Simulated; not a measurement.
## CoSi$_{2}$, first-principles data

CoSi$_{2}$:
```cif
data_CoSi2
_chemical_formula_sum 'Co1 Si2'
_space_group_name_H-M_alt 'P 1'
_space_group_IT_number 1
_cell_length_a 3.79031
_cell_length_b 3.79031
_cell_length_c 3.79031
_cell_angle_alpha 60.000
_cell_angle_beta 60.000
_cell_angle_gamma 60.000
loop_
_space_group_symop_operation_xyz
  'x, y, z'
loop_
_atom_site_label
_atom_site_type_symbol
_atom_site_fract_x
_atom_site_fract_y
_atom_site_fract_z
_atom_site_occupancy
Co1 Co 0.00000 0.00000 0.00000 1
Si1 Si 0.75000 0.75000 0.75000 1
Si2 Si 0.25000 0.25000 0.25000 1
```

Space group Fm-3m (No. 225), fluorite or antifluorite type; conventional cell a = b = c = 5.360 Å, α = β = γ = 90.00°.

Method: PBE (plane waves, PAW). Structure relaxed to zero pressure with the same functional. Other levels are named where they apply.

### Cell and energy

```yaml
volume_per_atom: 12.83 Å³
density: 4.96 g/cm³
Formation energy from the elements (no fitted shifts): -0.46 eV/atom
```

### Electronic structure

```yaml
electronic_character: metallic (no gap)
Density of states at the Fermi level: 0.35 states/eV per atom (mean over ±0.08 eV)
```

Measured values beside these (the calculation is for a static lattice, so differences also hold thermal and zero-point effects unless the basis says static lattice):

| quantity | measured | PBE | basis and source |
|---|---|---|---|
| a (Å) | 5.365 | 5.360 | room temperature; as given in Ganesh Hegde, R. Chris Bowen, Applied Physics Letters (2014), arXiv:1405.1317 |
| ΔH_f (eV/atom) | -0.36 | -0.46 | room temperature; 298 K; as given in Amanda Wang, Ryan Kingsbury, Matthew McDermott et al., Scientific Reports (2021), doi:10.1038/s41598-021-94550-5 |

The PBE relaxation kept the symmetry of its start. The run is not spin-polarised. The references are the lowest solids computed at this level, not always the standard phases.

Potentials: the earlier of the program's two PAW sets.
